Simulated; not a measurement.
# CH6FN2P: single points with varied inputs

How do the results and run time of CH6FN2P respond when the settings are drawn wide?

Computed with an electronic-structure code, Gaussian basis. Level: the settings change from run to run.

**1. The relaxed structure**

An earlier PBE0-D4 in a triple-zeta def2 set relaxation fixed the geometry.

11 atoms, charge 0, spin multiplicity 1.

Atoms are counted from 1 here; the program's logs count them from 0.

Bond lengths: N1–P2 1.690 Å, N1–H6 1.008 Å, N1–H7 1.010 Å, P2–N3 1.716 Å, P2–H8 1.418 Å, N3–C4 1.401 Å, N3–H9 1.009 Å, C4–F5 1.407 Å, C4–H10 1.093 Å, C4–H11 1.093 Å. Angles: P2–N1–H6 115.0°, P2–N1–H7 119.8°, H6–N1–H7 111.5°, N1–P2–N3 110.2°, N1–P2–H8 96.4°, N3–P2–H8 93.3°, P2–N3–C4 124.3°, P2–N3–H9 115.2°, C4–N3–H9 114.9°, N3–C4–F5 113.0°, N3–C4–H10 110.0°, N3–C4–H11 111.3°, F5–C4–H10 105.8°, F5–C4–H11 106.0°, H10–C4–H11 110.6°.

**2. wPBEh/def2-SVP**

Options: charge +1, multiplicity 2, restricted open-shell orbitals, atoms shaken by 0.15 Å, high accuracy.

in.yaml reads:

```yaml
crystal:
  periodic: [false, false, false]
  atoms:
    - {symbol: N, position_ang: [-1.076828, 1.573862, 1.061776]}
    - {symbol: P, position_ang: [-0.784300, -0.419958, 1.370215]}
    - {symbol: N, position_ang: [0.800165, -0.919727, 0.385993]}
    - {symbol: C, position_ang: [1.040425, -0.548654, -1.034173]}
    - {symbol: F, position_ang: [0.954671, 0.583888, -1.031341]}
    - {symbol: H, position_ang: [-0.960159, 1.996146, 1.684401]}
    - {symbol: H, position_ang: [-1.151147, 1.774789, -0.219021]}
    - {symbol: H, position_ang: [-1.663284, -0.978846, 0.052483]}
    - {symbol: H, position_ang: [1.503584, -0.532346, 0.757813]}
    - {symbol: H, position_ang: [0.067961, -0.987853, -1.340165]}
    - {symbol: H, position_ang: [1.861593, -1.253083, -1.660467]}
basis:
  gaussian: {orbitals: def2-SVP}
total_charge: 1
magnetization: {spin_polarized: false, initial_magnetization: 1}
hamiltonian: {xc: {name: wPBEh}}
accuracy: high
output: {forces: true}
```

Command:

```bash
$ dft run in.yaml --threads 4 --pin off --events-out ev --progress --plain --max-ram 10444MiB
```

What it wrote (excerpt; [...] marks lines left out):

```text
Functional definition: wPBEh
  name "wPBEh"
  cite "Heyd, Scuseria & Ernzerhof, J. Chem. Phys. 118, 8207 (2003) doi:10.1063/1.1564060"
  cite "Krukau, Vydrov, Izmaylov & Scuseria, J. Chem. Phys. 125, 224106 (2006) doi:10.1063/1.2404663"
  cite "Heyd & Scuseria, J. Chem. Phys. 120, 7274 (2004) doi:10.1063/1.1668634"
  cite "Ernzerhof & Perdew, J. Chem. Phys. 109, 3313 (1998) doi:10.1063/1.476928"
  cite "Perdew, Burke & Ernzerhof, Phys. Rev. Lett. 77, 3865 (1996) doi:10.1103/PhysRevLett.77.3865"
  parent pbe
[...]
2483 factors; integrals over basis functions are off by at most 3.9e-9 eV
100 factors; integrals over basis functions are off by at most 1.5e-9 eV
[...]
mean field -16084.77473646 eV, -591.1045689131 hartree, gradient 3.1e-8 eV, S^2 0.750000; 4 other end points of the search recorded, 0 dependent functions left out
[...]
reference -16084.77473977 eV, -591.1045690345 hartree; 25, 24 occupied and 79, 80 virtual orbitals, 2483 factors
Total energy: -16084.77473977 eV, -591.1045690345 hartree
Atom 0 at    -1.076828     1.573862     1.061776 Å, force    -4.537718   -19.747845   -29.080866 eV/Å
Atom 1 at    -0.784300    -0.419958     1.370215 Å, force     0.703906    -0.595855    -3.807938 eV/Å
Atom 2 at     0.800165    -0.919727     0.385993 Å, force    -7.497779    -3.328321    -1.834023 eV/Å
Atom 3 at     1.040425    -0.548654    -1.034173 Å, force    -2.429336   -18.741261    -0.162028 eV/Å
Atom 4 at     0.954671     0.583888    -1.031341 Å, force     1.045627    17.860978    -2.026252 eV/Å
Atom 5 at    -0.960159     1.996146     1.684401 Å, force     4.570359    17.198597    22.932707 eV/Å
Atom 6 at    -1.151147     1.774789    -0.219021 Å, force     0.443854     0.300485     5.795228 eV/Å
Atom 7 at    -1.663284    -0.978846     0.052483 Å, force     1.308273     1.366185     2.351096 eV/Å
Atom 8 at     1.503584    -0.532346     0.757813 Å, force     7.540078     3.735112     5.389963 eV/Å
Atom 9 at     0.067961    -0.987853    -1.340165 Å, force     0.086564    -0.412079    -1.641963 eV/Å
Atom 10 at     1.861593    -1.253083    -1.660467 Å, force    -1.233829     2.364002     2.084076 eV/Å
Dipole moment:    -0.326527     0.498818     0.015066 e Å
```

It took 4.7 s on 4 threads of AMD EPYC 9R45, shared host; peak memory 0.62 GiB.

Largest force 35.444 eV/Å.

**3. B3LYP/cc-pVDZ**

Set apart from the defaults: unrestricted orbitals, D4 dispersion.

in.yaml reads:

```yaml
crystal:
  periodic: [false, false, false]
  atoms:
    - {symbol: N, position_ang: [-1.130314, 1.295410, 0.935972]}
    - {symbol: P, position_ang: [-0.801225, -0.338119, 1.215969]}
    - {symbol: N, position_ang: [0.615221, -0.810190, 0.370560]}
    - {symbol: C, position_ang: [0.800047, -0.656164, -1.009608]}
    - {symbol: F, position_ang: [0.992463, 0.684270, -1.392681]}
    - {symbol: H, position_ang: [-0.807353, 1.923776, 1.654522]}
    - {symbol: H, position_ang: [-0.993394, 1.684615, 0.014048]}
    - {symbol: H, position_ang: [-1.667718, -0.848518, 0.215686]}
    - {symbol: H, position_ang: [1.463420, -0.800310, 0.916197]}
    - {symbol: H, position_ang: [-0.090340, -0.994583, -1.545593]}
    - {symbol: H, position_ang: [1.684593, -1.197088, -1.354469]}
basis:
  gaussian: {orbitals: cc-pVDZ}
magnetization: {spin_polarized: true, initial_magnetization: 0}
hamiltonian: {xc: {name: B3LYP}, dispersion: d4}
```

Launched as before.

What it wrote (excerpt; [...] marks lines left out):

```text
Functional definition: B3LYP
  name "B3LYP"
  cite "Stephens, Devlin, Chabalowski & Frisch, J. Phys. Chem. 98, 11623 (1994) doi:10.1021/j100096a001"
  cite "Becke, Phys. Rev. A 38, 3098 (1988) doi:10.1103/PhysRevA.38.3098"
  cite "Lee, Yang & Parr, Phys. Rev. B 37, 785 (1988) doi:10.1103/PhysRevB.37.785"
  cite "Vosko, Wilk & Nusair, Can. J. Phys. 58, 1200 (1980) doi:10.1139/p80-159"
[...]
982 factors; integrals over basis functions are off by at most 1.2e-3 eV
[...]
mean field -16121.15752036 eV, -592.4416115603 hartree, gradient 1.0e-5 eV, S^2 0.000000; 0 other end points of the search recorded, 0 dependent functions left out
reference -16121.15775472 eV, -592.4416201727 hartree; 25, 25 occupied and 79, 79 virtual orbitals, 982 factors
Total energy: -16121.51266981 eV, -592.4546630618 hartree
```

Run time: 0.75 s. Hardware: 4 threads of AMD EPYC 9R45, shared host; peak memory 0.3 GiB.

⟨S²⟩ 0.000.

**4. B97/def2-SVP**

Set apart from the defaults: the search for lower states set to light.

in.yaml: that of step 3 with these lines changed.

```diff
@@ -15,4 +15,5 @@
 basis:
-  gaussian: {orbitals: cc-pVDZ}
-magnetization: {spin_polarized: true, initial_magnetization: 0}
-hamiltonian: {xc: {name: B3LYP}, dispersion: d4}
+  gaussian: {orbitals: def2-SVP}
+hamiltonian: {xc: {name: B97}}
+scf: {lower_state_search: light}
+output: {forces: true}
```

Same command.

What it wrote (excerpt; [...] marks lines left out):

```text
Functional definition: B97
  name "B97"
  cite "Becke, J. Chem. Phys. 107, 8554 (1997) doi:10.1063/1.475007"
[...]
      + integral(e_c_pw_opposite_spin*poly(b97_u_opposite, cos0, cos1, cos2))
1031 factors; integrals over basis functions are off by at most 1.4e-3 eV
[...]
mean field -16109.02020199 eV, -591.9955733371 hartree, gradient 9.6e-6 eV, S^2 0.000000; 0 other end points of the search recorded, 0 dependent functions left out
[...]
reference -16109.02022229 eV, -591.9955740831 hartree; 25, 25 occupied and 79, 79 virtual orbitals, 1031 factors
Total energy: -16109.02022229 eV, -591.9955740831 hartree
Atom 0 at    -1.130314     1.295410     0.935972 Å, force    -0.289753     0.148093     0.002111 eV/Å
Atom 1 at    -0.801225    -0.338119     1.215969 Å, force    -0.396898    -0.350686     0.601516 eV/Å
Atom 2 at     0.615221    -0.810190     0.370560 Å, force     0.164839    -0.299250    -0.163890 eV/Å
Atom 3 at     0.800047    -0.656164    -1.009608 Å, force     0.112499     0.488393    -0.071806 eV/Å
Atom 4 at     0.992463     0.684270    -1.392681 Å, force    -0.000800     0.079543    -0.056054 eV/Å
Atom 5 at    -0.807353     1.923776     1.654522 Å, force     0.140355     0.289034     0.264753 eV/Å
Atom 6 at    -0.993394     1.684615     0.014048 Å, force     0.063997     0.190368    -0.360710 eV/Å
Atom 7 at    -1.667718    -0.848518     0.215686 Å, force    -0.129345    -0.095060    -0.108853 eV/Å
Atom 8 at     1.463420    -0.800310     0.916197 Å, force     0.338882     0.002453     0.225060 eV/Å
Atom 9 at    -0.090340    -0.994583    -1.545593 Å, force    -0.297541    -0.189121    -0.211140 eV/Å
Atom 10 at     1.684593    -1.197088    -1.354469 Å, force     0.293765    -0.263768    -0.120988 eV/Å
Dipole moment:     0.238057    -0.030027    -0.036510 e Å
```

It took 1.1 s on 4 threads of AMD EPYC 9R45, shared host; peak memory 0.26 GiB.

Largest force 0.801 eV/Å, dipole 1.17 D.

**5. PBE0/def2-SVP**

This run has unrestricted orbitals, atoms shaken by 0.08 Å, finite nuclei, D4 dispersion.

in.yaml reads:

```yaml
crystal:
  periodic: [false, false, false]
  atoms:
    - {symbol: N, position_ang: [-1.174854, 1.365156, 0.876727]}
    - {symbol: P, position_ang: [-0.869583, -0.316002, 1.264942]}
    - {symbol: N, position_ang: [0.655254, -0.851448, 0.319212]}
    - {symbol: C, position_ang: [0.871047, -0.660631, -1.152315]}
    - {symbol: F, position_ang: [0.896438, 0.765343, -1.368457]}
    - {symbol: H, position_ang: [-0.754943, 1.997279, 1.593891]}
    - {symbol: H, position_ang: [-0.927934, 1.793631, 0.021819]}
    - {symbol: H, position_ang: [-1.825278, -0.751032, 0.248785]}
    - {symbol: H, position_ang: [1.380322, -0.827320, 0.834791]}
    - {symbol: H, position_ang: [-0.034679, -1.103624, -1.506002]}
    - {symbol: H, position_ang: [1.580980, -1.299129, -1.329709]}
basis:
  gaussian: {orbitals: def2-SVP, nuclear_model: gaussian}
magnetization: {spin_polarized: true, initial_magnetization: 0}
hamiltonian: {xc: {name: PBE0}, dispersion: d4}
output: {forces: true}
```

Same command.

What it wrote (excerpt; [...] marks lines left out):

```text
Functional definition: PBE0
  name "PBE0"
  cite "Adamo & Barone, J. Chem. Phys. 110, 6158 (1999) doi:10.1063/1.478522"
  cite "Perdew, Burke & Ernzerhof, Phys. Rev. Lett. 77, 3865 (1996) doi:10.1103/PhysRevLett.77.3865"
  parent pbe
[...]
1029 factors; integrals over basis functions are off by at most 1.2e-3 eV
[...]
mean field -16099.80488893 eV, -591.6569168284 hartree, gradient 7.0e-5 eV, S^2 0.000000; 0 other end points of the search recorded, 0 dependent functions left out
[...]
reference -16099.80491270 eV, -591.6569177018 hartree; 25, 25 occupied and 79, 79 virtual orbitals, 1029 factors
Total energy: -16099.98759614 eV, -591.6636311946 hartree
Atom 0 at    -1.174854     1.365156     0.876727 Å, force     0.467076    -0.140026     3.031280 eV/Å
Atom 1 at    -0.869583    -0.316002     1.264942 Å, force     1.298953     0.596467    -2.752655 eV/Å
Atom 2 at     0.655254    -0.851448     0.319212 Å, force    -8.625308     0.242270    -5.440006 eV/Å
Atom 3 at     0.871047    -0.660631    -1.152315 Å, force    -6.341243     4.869156     6.471385 eV/Å
Atom 4 at     0.896438     0.765343    -1.368457 Å, force     0.791493    -2.351954    -0.887814 eV/Å
Atom 5 at    -0.754943     1.997279     1.593891 Å, force    -0.503385    -0.755389    -0.482248 eV/Å
Atom 6 at    -0.927934     1.793631     0.021819 Å, force     0.277945    -0.041520    -1.721223 eV/Å
Atom 7 at    -1.825278    -0.751032     0.248785 Å, force     0.626163    -0.215966     0.415307 eV/Å
Atom 8 at     1.380322    -0.827320     0.834791 Å, force     7.203284     0.300084     4.896071 eV/Å
Atom 9 at    -0.034679    -1.103624    -1.506002 Å, force    -1.014047     0.252715    -1.359438 eV/Å
Atom 10 at     1.580980    -1.299129    -1.329709 Å, force     5.819070    -2.755837    -2.170659 eV/Å
Dipole moment:     0.260895    -0.096010    -0.073147 e Å
```

It took 0.9 s on 4 threads of AMD EPYC 9R45, shared host; peak memory 0.3 GiB.

Largest force 10.286 eV/Å, dipole 1.38 D, ⟨S²⟩ 0.000.

**6. r2SCAN0/pcseg-2**

This run has charge +1, multiplicity 2, atoms shaken by 0.15 Å, a grid of angular degree 23, finite nuclei, high accuracy.

in.yaml reads:

```yaml
crystal:
  periodic: [false, false, false]
  atoms:
    - {symbol: N, position_ang: [-1.256186, 1.561390, 0.885643]}
    - {symbol: P, position_ang: [-0.553359, -0.229108, 1.196766]}
    - {symbol: N, position_ang: [0.436678, -0.597739, 0.445522]}
    - {symbol: C, position_ang: [0.830825, -0.315831, -1.084597]}
    - {symbol: F, position_ang: [1.176732, 0.559828, -1.204656]}
    - {symbol: H, position_ang: [-0.969982, 1.908713, 1.608182]}
    - {symbol: H, position_ang: [-1.303931, 1.849831, 0.373984]}
    - {symbol: H, position_ang: [-1.699501, -1.166448, 0.148075]}
    - {symbol: H, position_ang: [1.427403, -0.732045, 1.088209]}
    - {symbol: H, position_ang: [-0.162803, -1.022187, -1.565245]}
    - {symbol: H, position_ang: [1.467395, -1.501803, -1.300134]}
basis:
  gaussian: {orbitals: pcseg-2, final_grid: {core_spheres: 8, valence_spheres: 7, degree: 23}, nuclear_model: gaussian}
total_charge: 1
magnetization: {spin_polarized: true, initial_magnetization: 1}
hamiltonian: {xc: {name: r2SCAN0}}
accuracy: high
output: {forces: true}
```

Launched as before.

What it wrote (excerpt; [...] marks lines left out):

```text
Functional definition: r2SCAN0
  name "r2SCAN0"
  cite "Bursch, Neugebauer, Ehlert & Grimme, J. Chem. Phys. 156, 134105 (2022) doi:10.1063/5.0086040"
  cite "Furness, Kaplan, Ning, Perdew & Sun, J. Phys. Chem. Lett. 11, 8208 (2020) doi:10.1021/acs.jpclett.0c02405"
  cite "Furness, Kaplan, Ning, Perdew & Sun, J. Phys. Chem. Lett. 11, 9248 (2020) doi:10.1021/acs.jpclett.0c03077"
  parent r2scan
[...]
4373 factors; integrals over basis functions are off by at most 3.7e-8 eV
[...]
mean field -16082.19701080 eV, -591.0098392424 hartree, gradient 5.9e-8 eV, S^2 0.794356; 2 other end points of the search recorded, 0 dependent functions left out
[...]
reference -16082.19701400 eV, -591.0098393598 hartree; 25, 24 occupied and 213, 214 virtual orbitals, 4373 factors
Total energy: -16082.19701400 eV, -591.0098393598 hartree
[...]
Atom 1 at    -0.553359    -0.229108     1.196766 Å, force   -26.187499    10.014678    12.668597 eV/Å
Atom 2 at     0.436678    -0.597739     0.445522 Å, force    27.161618    -7.881423   -12.341580 eV/Å
Atom 3 at     0.830825    -0.315831    -1.084597 Å, force   -20.944561   -58.711337     6.071474 eV/Å
Atom 4 at     1.176732     0.559828    -1.204656 Å, force    19.797102    51.275710    -8.543756 eV/Å
Atom 5 at    -0.969982     1.908713     1.608182 Å, force     3.032715     5.731114     9.524067 eV/Å
Atom 6 at    -1.303931     1.849831     0.373984 Å, force    -7.077288    44.481126   -79.661763 eV/Å
Atom 7 at    -1.699501    -1.166448     0.148075 Å, force     0.501156     1.067290     1.903509 eV/Å
Atom 8 at     1.427403    -0.732045     1.088209 Å, force    -3.162336     0.064416    -2.499618 eV/Å
Atom 9 at    -0.162803    -1.022187    -1.565245 Å, force     1.265663     3.760894     0.525240 eV/Å
Atom 10 at     1.467395    -1.501803    -1.300134 Å, force    -0.045083     3.765370     0.783087 eV/Å
Dipole moment:     0.564024    -0.317265    -0.004597 e Å
```

It took 11 s on 4 threads of AMD EPYC 9R45, shared host; peak memory 1.9 GiB.

Largest force 91.513 eV/Å, ⟨S²⟩ 0.794.

(Continued in part 2 of 2.)
